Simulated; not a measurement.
**NH4 (doublet): one geometry, many settings at distance N1–H4 along a hydrogen transfer = 1.447 Å**

Aim: run NH4 (doublet) at one geometry under a spread of methods and options, and see what each costs and gives.

Computed with an electronic-structure code, Gaussian basis. Level: the settings change from run to run.

5 further runs of the same task are left out: 5 that didn't finish.

## 1. The system

The geometry derives from fragments relaxed apart (PBE0/def2-TZVP) and kept rigid, so it is no stationary point. A hydrogen atom is moved between rigid fragments.

5 atoms, charge 0, spin multiplicity 2.

Atoms are counted from 1 here; the program's logs count them from 0.

Bond lengths: N1–H2 1.012 Å, N1–H3 1.012 Å, H4–H5 0.817 Å. Angles: H2–N1–H3 107.1°.

## 2. CISD/STO-3G

Contents of in.yaml:

```yaml
crystal:
  periodic: [false, false, false]
  atoms:
    - {symbol: N, position_ang: [-0.174138, -0.031601, -0.049186]}
    - {symbol: H, position_ang: [-0.471418, 0.936233, -0.049186]}
    - {symbol: H, position_ang: [-0.471417, -0.433900, 0.831073]}
    - {symbol: H, position_ang: [1.272862, -0.031600, -0.049187]}
    - {symbol: H, position_ang: [2.089862, -0.031600, -0.049187]}
basis:
  gaussian: {orbitals: STO-3G}
magnetization: {spin_polarized: false, initial_magnetization: 1}
correlation: {active_space: {ras: {orbitals: [4, 1, 3], electrons: 9, max_holes: 2, max_particles: 2}, fixed_orbitals: true}}
scf: {lower_state_search: off}
output: {forces: true}
```

Launch:

```console
$ dft run in.yaml --threads 1 --pin off --events-out ev --progress --plain --max-ram 2393MiB
```

The program printed:

```text
Functional definition: HF
  name "HF"
  cite "Fock, Z. Phys. 61, 126 (1930) doi:10.1007/BF01340294"
  parent pbe
  exchange = exact_x
  correlation = 0
these checks for a lower state are left out or cut short: starts, cluster_reference, orbital_swaps, neighbouring_geometries, increment
112 factors; integrals over basis functions are off by at most 3.1e-5 eV
mean field evaluation 1: about -1520.9155 eV, gradient 7.9e0 eV
mean field evaluation 2: about -1520.9683 eV, gradient 7.9e0 eV
mean field evaluation 4: about -1521.5011 eV, gradient 8.4e-1 eV
mean field evaluation 8: about -1521.5175 eV, gradient 1.1e-2 eV
mean field -1521.51750674 eV, -55.9147370511 hartree, gradient 1.3e-6 eV, S^2 0.750000; 0 other end points of the search recorded, 0 dependent functions left out
reference -1521.51750674 eV, -55.9147370511 hartree; 6, 5 occupied and 3, 4 virtual orbitals, 112 factors
state -1523.48150779 eV, -55.9869127586 hartree
the calculation of the forces begins
Total energy: -1523.48150779 eV, -55.9869127586 hartree
Atom 0 at    -0.174138    -0.031601    -0.049186 Å, force     0.029315    -2.508051    -3.903807 eV/Å
Atom 1 at    -0.471418     0.936233    -0.049186 Å, force    -1.046610     3.184596     0.699113 eV/Å
Atom 2 at    -0.471417    -0.433900     0.831073 Å, force    -1.046608    -0.687888     3.187040 eV/Å
Atom 3 at     1.272862    -0.031600    -0.049187 Å, force     3.392546    -0.152565    -0.237472 eV/Å
Atom 4 at     2.089862    -0.031600    -0.049187 Å, force    -1.328642     0.163908     0.255126 eV/Å
Dipole moment:    -0.287288     0.177430     0.276172 e Å
Checks for a lower state left out: starts, cluster_reference, orbital_swaps, neighbouring_geometries, increment
```

Run time: 0.21 s. Hardware: 1 thread of AMD EPYC 7R43, shared host.

From the report: 227 determinants.

## 3. BCCD(T) on UHF/6-31G

Contents of in.yaml:

```yaml
crystal:
  periodic: [false, false, false]
  atoms:
    - {symbol: N, position_ang: [-0.174138, -0.031601, -0.049186]}
    - {symbol: H, position_ang: [-0.471418, 0.936233, -0.049186]}
    - {symbol: H, position_ang: [-0.471417, -0.433900, 0.831073]}
    - {symbol: H, position_ang: [1.272862, -0.031600, -0.049187]}
    - {symbol: H, position_ang: [2.089862, -0.031600, -0.049187]}
basis:
  gaussian: {orbitals: 6-31G}
magnetization: {spin_polarized: true, initial_magnetization: 1}
correlation: {method: bccd_t, electrons: outside_noble_gas}
scf: {omitted_lower_state_checks: [cluster_reference]}
output: {forces: true}
```

Launched as before.

The program printed, shortened:

```text
Functional definition: HF
  name "HF"
  cite "Fock, Z. Phys. 61, 126 (1930) doi:10.1007/BF01340294"
  parent pbe
[...]
260 factors; integrals over basis functions are off by at most 9.3e-4 eV
[...]
mean field -1540.95562902 eV, -56.6290748692 hartree, gradient 4.4e-6 eV, S^2 0.770688; 0 other end points of the search recorded, 0 dependent functions left out
1 core orbitals not correlated: weight in the atoms' cores, before any rotation towards them, 1.000 or more for the frozen orbitals, at most 0.000 for the correlated occupied ones
reference -1540.95562902 eV, -56.6290748692 hartree; 5, 4 occupied and 11, 12 virtual orbitals, 260 factors
second order -2.97248829 eV of doubles, -0.00000000 eV of singles
cycle   1  -3.33772353 eV  change   -3.7e-1 eV  update   5.1e-2
[...]
cycle  15  -3.55542074 eV  change    7.9e-8 eV  update   5.0e-7
perturbative correction -0.04903601 eV, -0.0018020401 hartree
[...]
Total energy: -1544.56008576 eV, -56.7615362114 hartree
Atom 0 at    -0.174138    -0.031601    -0.049186 Å, force    -1.093744    -0.658724    -1.025309 eV/Å
Atom 1 at    -0.471418     0.936233    -0.049186 Å, force    -0.075690     1.183193    -0.050116 eV/Å
Atom 2 at    -0.471417    -0.433900     0.831073 Å, force    -0.075689    -0.537399     1.055301 eV/Å
Atom 3 at     1.272862    -0.031600    -0.049187 Å, force     1.183411    -0.146761    -0.228435 eV/Å
Atom 4 at     2.089862    -0.031600    -0.049187 Å, force     0.061712     0.159691     0.248560 eV/Å
Dipole moment:    -0.225708     0.231302     0.360025 e Å
Checks for a lower state left out: cluster_reference
```

Wall time 0.97 s (1 thread of AMD EPYC 7R43, shared host).

From the report: ⟨S²⟩ of the determinant 0.771 (pure doublet: 0.75); correlation -3.6045 eV; largest double amplitude 0.06.

## 4. BCCD(T)/STO-3G

in.yaml, as its differences from that of step 3:

```diff
@@ -9,6 +9,6 @@
 basis:
-  gaussian: {orbitals: 6-31G}
+  gaussian: {orbitals: STO-3G}
 magnetization: {spin_polarized: true, initial_magnetization: 1}
-correlation: {method: bccd_t, electrons: outside_noble_gas}
-scf: {omitted_lower_state_checks: [cluster_reference]}
-output: {forces: true}
+hamiltonian: {xc: {name: B3LYP}}
+correlation: {method: bccd_t, electrons: all, diis_vectors: 4}
+scf: {lower_state_search: full}
```

Launched as before.

The program printed, shortened:

```text
Functional definition: B3LYP
  name "B3LYP"
  cite "Stephens, Devlin, Chabalowski & Frisch, J. Phys. Chem. 98, 11623 (1994) doi:10.1021/j100096a001"
  cite "Becke, Phys. Rev. A 38, 3098 (1988) doi:10.1103/PhysRevA.38.3098"
  cite "Lee, Yang & Parr, Phys. Rev. B 37, 785 (1988) doi:10.1103/PhysRevB.37.785"
  cite "Vosko, Wilk & Nusair, Can. J. Phys. 58, 1200 (1980) doi:10.1139/p80-159"
[...]
112 factors; integrals over basis functions are off by at most 3.1e-5 eV
[...]
mean field -1531.34511281 eV, -56.2758949129 hartree, gradient 8.2e-6 eV, S^2 0.754264; 3 other end points of the search recorded, 0 dependent functions left out
reference -1521.42200613 eV, -55.9112274683 hartree; 6, 5 occupied and 3, 4 virtual orbitals, 112 factors
second order -1.39751702 eV of doubles, -0.12066440 eV of singles
cycle   1  -1.91032560 eV  change   -3.9e-1 eV  update   4.6e-2
[...]
cycle  11  -2.12127351 eV  change   -7.3e-7 eV  update   7.6e-6
perturbative correction -0.00578881 eV, -0.0002127350 hartree
Total energy: -1523.54906845 eV, -55.9893955669 hartree
```

Run time: 0.97 s. Hardware: 1 thread of AMD EPYC 7R43, shared host.

From the report: ⟨S²⟩ of the determinant 0.754 (pure doublet: 0.75); correlation -2.1271 eV; largest double amplitude 0.07.

## 5. CCSDT(Q)/B on ROHF/6-31G

in.yaml, as its differences from that of step 4:

```diff
@@ -9,6 +9,5 @@
 basis:
-  gaussian: {orbitals: STO-3G}
-magnetization: {spin_polarized: true, initial_magnetization: 1}
-hamiltonian: {xc: {name: B3LYP}}
-correlation: {method: bccd_t, electrons: all, diis_vectors: 4}
-scf: {lower_state_search: full}
+  gaussian: {orbitals: 6-31G}
+magnetization: {spin_polarized: false, initial_magnetization: 1}
+correlation: {method: ccsdt_q_b, electrons: valence}
+scf: {lower_state_search: off}
```

Same command.

The program printed, shortened:

```text
Functional definition: HF
  name "HF"
  cite "Fock, Z. Phys. 61, 126 (1930) doi:10.1007/BF01340294"
  parent pbe
[...]
394 factors; integrals over basis functions are off by at most 2.7e-8 eV
[...]
mean field -1540.82271457 eV, -56.6241903533 hartree, gradient 1.2e-6 eV, S^2 0.750000; 0 other end points of the search recorded, 0 dependent functions left out
1 core orbitals not correlated: weight in the atoms' cores, before any rotation towards them, 1.000 or more for the frozen orbitals, at most 0.000 for the correlated occupied ones
reference -1540.82271457 eV, -56.6241903533 hartree; 5, 4 occupied and 11, 12 virtual orbitals, 394 factors
second order -3.01020626 eV of doubles, -0.05824356 eV of singles
cycle   1  -3.43378461 eV  change   -3.6e-1 eV  update   5.8e-2
[...]
cycle  16  -3.74483806 eV  change    7.1e-7 eV  update   1.1e-6
perturbative correction -0.00606974 eV, -0.0002230590 hartree
Total energy: -1544.57362238 eV, -56.7620336727 hartree
Checks for a lower state left out: stability, starts, cluster_reference, orbital_swaps, neighbouring_geometries, increment
```

Wall time 3.1 s (1 thread of AMD EPYC 7R43, shared host).

From the report: correlation -3.7509 eV; T1 0.034; largest double amplitude 0.06.

## 6. The runs in one table

Where basis and cores are those of an earlier FCI/6-31G run (-1544.5740 eV), and the state is the same kind, the miss against it is given.

```
                             level         correlated  functions  energy (eV)  from FCI (meV)    time
                       CISD/STO-3G            valence          9   -1523.4815                  0.21 s
              BCCD(T) on UHF/6-31G  outside noble gas         17   -1544.5601            13.9  0.97 s
BCCD(T)/STO-3G (on B3LYP orbitals)                all          9   -1523.5491                  0.97 s
          CCSDT(Q)/B on ROHF/6-31G            valence         17   -1544.5736             0.4   3.1 s
```

## 7. Outcome

```
quantity                            value
    runs                                4
quickest              CISD/STO-3G, 0.21 s
 slowest  CCSDT(Q)/B on ROHF/6-31G, 3.1 s
```

What this shows: Total energies in different bases, with other cores or another treatment of relativity can't be set against each other. CCSDT(Q)/B on ROHF/6-31G took 15 times as long as CISD/STO-3G; the jobs differ in more than the method. Among the correlated runs with a miss given, it spans +0 to +14 meV.
